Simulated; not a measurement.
# PH4+ (singlet): correlated methods under varied settings at distance P1–H3 = 2.530 Å, part 2 of 2

Gaussian basis; the settings change from run to run. Earlier steps stand in the parts before.

## Step 8: BCCD on UHF/STO-3G

File in.yaml:

```yaml
crystal:
  periodic: [false, false, false]
  atoms:
    - {symbol: P, position_ang: [0.018829, 0.018717, -0.018778]}
    - {symbol: H, position_ang: [0.826002, 0.829000, 0.789723]}
    - {symbol: H, position_ang: [-1.446068, -1.437507, 1.442176]}
    - {symbol: H, position_ang: [-0.787494, 0.825735, -0.831382]}
    - {symbol: H, position_ang: [0.828958, -0.792406, -0.823471]}
basis:
  gaussian: {orbitals: STO-3G}
total_charge: 1
magnetization: {spin_polarized: true, initial_magnetization: 0}
correlation: {method: bccd, electrons: valence}
```

The run is started by

```bash
> dft run in.yaml --threads 1 --pin off --events-out ev --progress --plain --max-ram 2393MiB
```

Standard output:

```text
Functional definition: HF
  name "HF"
  cite "Fock, Z. Phys. 61, 126 (1930) doi:10.1007/BF01340294"
  parent pbe
  exchange = exact_x
  correlation = 0
143 factors; integrals over basis functions are off by at most 1.6e-5 eV
mean field evaluation 1: about -9218.4632 eV, gradient 6.2e0 eV
mean field evaluation 2: about -9218.4696 eV, gradient 6.2e0 eV
mean field evaluation 4: about -9219.0951 eV, gradient 2.8e-1 eV
mean field evaluation 8: about -9219.0954 eV, gradient 8.2e-4 eV
mean field evaluation 16: about -9221.1791 eV, gradient 1.4e-4 eV
mean field evaluation 32: about -9218.4625 eV, gradient 6.2e0 eV
mean field evaluation 64: about -9221.1673 eV, gradient 6.7e-7 eV
mean field -9221.16732625 eV, -338.8716489079 hartree, gradient 6.7e-7 eV, S^2 0.878386; 5 other end points of the search recorded, 0 dependent functions left out
5 core orbitals not correlated: weight in the atoms' cores, before any rotation towards them, 1.000 or more for the frozen orbitals, at most 0.000 for the correlated occupied ones
reference -9221.16732625 eV, -338.8716489079 hartree; 4, 4 occupied and 4, 4 virtual orbitals, 143 factors
second order -1.01027931 eV of doubles, -0.00000000 eV of singles
cycle   1  -1.35498131 eV  change   -3.4e-1 eV  update   5.0e-2
cycle   2  -1.56139090 eV  change   -2.1e-1 eV  update   2.5e-2
cycle   3  -1.58933731 eV  change   -2.8e-2 eV  update   1.7e-2
cycle   4  -1.61697904 eV  change   -2.8e-2 eV  update   1.6e-2
cycle   5  -1.69117044 eV  change   -7.4e-2 eV  update   1.6e-2
cycle   6  -1.70985294 eV  change   -1.9e-2 eV  update   1.6e-2
cycle   7  -3.60391352 eV  change    -1.9e0 eV  update   1.9e-2
cycle   8  -1.98538578 eV  change     1.6e0 eV  update   1.6e-1
cycle   9  -2.04455609 eV  change   -5.9e-2 eV  update   3.2e-2
cycle  10  -1.92451863 eV  change    1.2e-1 eV  update   3.9e-2
cycle  11  -1.82473615 eV  change    1.0e-1 eV  update   1.8e-2
cycle  12  -1.82833663 eV  change   -3.6e-3 eV  update   8.9e-3
cycle  13  -1.70868778 eV  change    1.2e-1 eV  update   7.3e-3
cycle  14  -1.79048722 eV  change   -8.2e-2 eV  update   1.4e-2
cycle  15  -1.77982216 eV  change    1.1e-2 eV  update   9.8e-3
cycle  16  -1.98909086 eV  change   -2.1e-1 eV  update   9.2e-3
cycle  17  -2.41565142 eV  change   -4.3e-1 eV  update   1.1e-2
cycle  18  -2.52812110 eV  change   -1.1e-1 eV  update   3.1e-2
cycle  19  -2.41285951 eV  change    1.2e-1 eV  update   3.6e-2
cycle  20  -2.35166713 eV  change    6.1e-2 eV  update   3.0e-2
cycle  21  -2.38885909 eV  change   -3.7e-2 eV  update   2.7e-2
cycle  22  -2.49335084 eV  change   -1.0e-1 eV  update   2.9e-2
cycle  23  -2.52630425 eV  change   -3.3e-2 eV  update   3.4e-2
cycle  24  -2.19185925 eV  change    3.3e-1 eV  update   3.5e-2
cycle   1  -1.89947852 eV  update   6.0e-3
cycle   2  -1.92342936 eV  change   -2.4e-2 eV  update   2.7e-3
cycle   3  -1.92993792 eV  change   -6.5e-3 eV  update   2.4e-3
cycle   4  -1.92971523 eV  change    2.2e-4 eV  update   2.4e-3
cycle   5  -1.93096221 eV  change   -1.2e-3 eV  update   2.4e-3
cycle   6  -1.94914858 eV  change   -1.8e-2 eV  update   2.4e-3
cycle   7  -1.93674920 eV  change    1.2e-2 eV  update   1.3e-3
cycle   8  -1.94107054 eV  change   -4.3e-3 eV  update   6.1e-4
cycle   9  -1.94273708 eV  change   -1.7e-3 eV  update   3.7e-4
cycle  10  -1.93968831 eV  change    3.0e-3 eV  update   3.0e-4
cycle  11  -1.93920687 eV  change    4.8e-4 eV  update   7.4e-5
cycle  12  -1.93938639 eV  change   -1.8e-4 eV  update   2.7e-5
cycle  13  -1.93939480 eV  change   -8.4e-6 eV  update   1.1e-5
cycle  14  -1.93943729 eV  change   -4.2e-5 eV  update   2.6e-6
cycle  15  -1.93942625 eV  change    1.1e-5 eV  update   8.7e-7
cycle  16  -1.93942879 eV  change   -2.5e-6 eV  update   3.6e-7
Total energy: -9223.10675504 eV, -338.9429216013 hartree
```

Wall time 0.49 s (1 thread of Arm Neoverse V1, shared host).

From the report: ⟨S²⟩ of the determinant 0.878 (pure singlet: 0.00); correlation -1.9394 eV; largest double amplitude 0.49. The determinant is far from a pure spin state, so its energy mixes those of several spin states (harmless only where they are near-degenerate, as at dissociation).

## Step 9: CCSD(T)/cc-pVTZ-DK

Edit in.yaml of step 8 so:

```diff
@@ -9,5 +9,7 @@
 basis:
-  gaussian: {orbitals: STO-3G}
+  gaussian: {orbitals: cc-pVTZ-DK}
 total_charge: 1
-magnetization: {spin_polarized: true, initial_magnetization: 0}
-correlation: {method: bccd, electrons: valence}
+magnetization: {spin_polarized: false}
+hamiltonian: {xc: {name: B3LYP}, pseudopotentials: {relativity: none}}
+correlation: {method: ccsd_t, electrons: outside_noble_gas, diis_vectors: 2}
+scf: {lower_state_search: light}
```

The command is unchanged.

Standard output:

```text
Functional definition: B3LYP
  name "B3LYP"
  cite "Stephens, Devlin, Chabalowski & Frisch, J. Phys. Chem. 98, 11623 (1994) doi:10.1021/j100096a001"
  cite "Becke, Phys. Rev. A 38, 3098 (1988) doi:10.1103/PhysRevA.38.3098"
  cite "Lee, Yang & Parr, Phys. Rev. B 37, 785 (1988) doi:10.1103/PhysRevB.37.785"
  cite "Vosko, Wilk & Nusair, Can. J. Phys. 58, 1200 (1980) doi:10.1139/p80-159"
  parameter a0 = 0.2
  parameter ax = 0.72
  parameter ac = 0.81
  exchange = (1 - a0 - ax)*slater_x + ax*b88_x + a0*exact_x
  correlation = (1 - ac)*vwn_rpa_c + ac*lyp_c
481 factors; integrals over basis functions are off by at most 1.1e-3 eV
mean field evaluation 1: about -9333.0614 eV, gradient 3.1e1 eV
mean field evaluation 2: about -9333.0561 eV, gradient 3.1e1 eV
mean field evaluation 4: about -9337.5962 eV, gradient 6.2e0 eV
mean field evaluation 8: about -9337.9578 eV, gradient 3.1e-1 eV
mean field evaluation 16: about -9337.9583 eV, gradient 8.4e-6 eV
mean field -9337.95830725 eV, -343.1636382959 hartree, gradient 8.4e-6 eV, S^2 0.000000; 0 other end points of the search recorded, 0 dependent functions left out; unrestricted orbitals would lower it
mean field evaluation 32: about -9319.4753 eV, gradient 2.0e-4 eV
unrestricted determinant -9319.47531944 eV, -342.4844010221 hartree, S^2 0.7777
5 core orbitals not correlated: weight in the atoms' cores, before any rotation towards them, 1.000 or more for the frozen orbitals, at most 0.000 for the correlated occupied ones
reference -9318.05635288 eV, -342.4322549628 hartree; 4, 4 occupied and 81, 81 virtual orbitals, 481 factors
second order -5.10435588 eV of doubles, -0.25322017 eV of singles
cycle   1  -5.79519572 eV  change   -5.3e-1 eV  update   8.1e-2
cycle   2  -6.16100198 eV  change   -3.7e-1 eV  update   4.2e-2
cycle   3  -6.19916121 eV  change   -3.8e-2 eV  update   1.9e-2
cycle   4  -6.21631522 eV  change   -1.7e-2 eV  update   7.3e-3
cycle   5  -6.21446901 eV  change    1.8e-3 eV  update   3.3e-3
cycle   6  -6.20958464 eV  change    4.9e-3 eV  update   1.1e-3
cycle   7  -6.20791195 eV  change    1.7e-3 eV  update   4.9e-4
cycle   8  -6.20790757 eV  change    4.4e-6 eV  update   1.3e-4
cycle   9  -6.20774868 eV  change    1.6e-4 eV  update   5.8e-5
cycle  10  -6.20773080 eV  change    1.8e-5 eV  update   2.4e-5
cycle  11  -6.20772239 eV  change    8.4e-6 eV  update   6.5e-6
cycle  12  -6.20771915 eV  change    3.2e-6 eV  update   1.4e-6
perturbative correction -0.26111900 eV, -0.0095959463 hartree
WARN: these amplitudes may be one of several solutions (largest doubles amplitude 0.30, level shift 0.44 eV)
WARN: the results are in doubt because the basis set is contracted for relativity, which is off
Total energy: -9324.52519103 eV, -342.6699803802 hartree
In doubt: the basis set is contracted for relativity, which is off
```

Run time: 2.5 s. Hardware: 1 thread of Arm Neoverse V1, shared host.

From the report: correlation -6.4688 eV; T1 0.015; largest double amplitude 0.30. The orbitals are Kohn-Sham ones, so correlation energy and T1 don't compare with those on Hartree-Fock orbitals. Mind the lines of doubt at the end of the log.

## Step 10: CISD/def2-SVP

File in.yaml:

```yaml
crystal:
  periodic: [false, false, false]
  atoms:
    - {symbol: P, position_ang: [0.018829, 0.018717, -0.018778]}
    - {symbol: H, position_ang: [0.826002, 0.829000, 0.789723]}
    - {symbol: H, position_ang: [-1.446068, -1.437507, 1.442176]}
    - {symbol: H, position_ang: [-0.787494, 0.825735, -0.831382]}
    - {symbol: H, position_ang: [0.828958, -0.792406, -0.823471]}
basis:
  gaussian: {orbitals: def2-SVP}
total_charge: 1
correlation: {active_space: {ras: {orbitals: [9, 0, 29], electrons: 18, max_holes: 2, max_particles: 2}, fixed_orbitals: true}}
output: {forces: true}
```

Same command.

Standard output:

```text
Functional definition: HF
  name "HF"
  cite "Fock, Z. Phys. 61, 126 (1930) doi:10.1007/BF01340294"
  parent pbe
  exchange = exact_x
  correlation = 0
368 factors; integrals over basis functions are off by at most 1.1e-3 eV
mean field evaluation 1: about -9318.7497 eV, gradient 1.5e1 eV
mean field evaluation 2: about -9318.7502 eV, gradient 1.5e1 eV
mean field evaluation 4: about -9320.4590 eV, gradient 1.8e0 eV
mean field evaluation 8: about -9320.4829 eV, gradient 9.0e-5 eV
mean field evaluation 16: about -9319.7171 eV, gradient 8.0e0 eV
mean field -9320.48288621 eV, -342.5214284180 hartree, gradient 1.6e-6 eV, S^2 0.000000; 1 other end points of the search recorded, 0 dependent functions left out
reference -9320.48288621 eV, -342.5214284180 hartree; 9, 9 occupied and 29, 29 virtual orbitals, 368 factors
state -9325.36684167 eV, -342.7009104707 hartree
the calculation of the forces begins
Total energy: -9325.36684167 eV, -342.7009104707 hartree
Atom 0 at     0.018829     0.018717    -0.018778 Å, force    -1.324847    -1.317003     1.321281 eV/Å
Atom 1 at     0.826002     0.829000     0.789723 Å, force    -0.104704    -0.104400     0.039546 eV/Å
Atom 2 at    -1.446068    -1.437507     1.442176 Å, force     1.574201     1.564881    -1.569964 eV/Å
Atom 3 at    -0.787494     0.825735    -0.831382 Å, force    -0.039829    -0.104269     0.104728 eV/Å
Atom 4 at     0.828958    -0.792406    -0.823471 Å, force    -0.104822    -0.039209     0.104409 eV/Å
Dipole moment:    -0.115799    -0.115113     0.115487 e Å
```

Wall time 2.3 s (1 thread of Arm Neoverse V1, shared host).

From the report: 50,204 determinants.

## Step 11: The runs in one table

Where basis and cores are those of an earlier FCI/6-31G run (-9324.9108 eV), and the state is the same kind, the miss against it is given. † marks a result that the program doubts.

```csv
level,correlated,functions,energy (eV),from FCI (meV),time
CCSDTQ on RHF/6-31G †,valence,21,-9324.9107,0.1,2.9 s
CCSD on UHF/6-31G,outside noble gas,21,-9324.7956,115.2,0.6 s
CCSDT on UHF/cc-pVDZ,outside noble gas,38,-9328.7075,,4.8 s
CCSD on UHF/6-31G,all,21,-9324.8779,,1 s
CCSDT on RHF/6-31G †,valence,21,-9324.9067,4.1,0.69 s
CCSDT(Q) on UHF/6-31G †,outside noble gas,21,-9324.9109,-0.1,3.4 s
BCCD on UHF/STO-3G,valence,13,-9223.1068,,0.49 s
CCSD(T)/cc-pVTZ-DK (on B3LYP orbitals) †,outside noble gas,90,-9324.5252,,2.5 s
CISD/def2-SVP,all,38,-9325.3668,,2.3 s
```

## Step 12: Summary of results

The summary covers parts 1 to 2.

```
quantity                        value
    runs                            9
quickest   BCCD on UHF/STO-3G, 0.49 s
 slowest  CCSDT on UHF/cc-pVDZ, 4.8 s
```

What this shows: Total energies in different bases, with other cores or another treatment of relativity can't be set against each other. CCSDT on UHF/cc-pVDZ took 10 times as long as BCCD on UHF/STO-3G; the jobs differ in more than the method. Among the correlated runs with a miss given, it spans -0 to +115 meV.
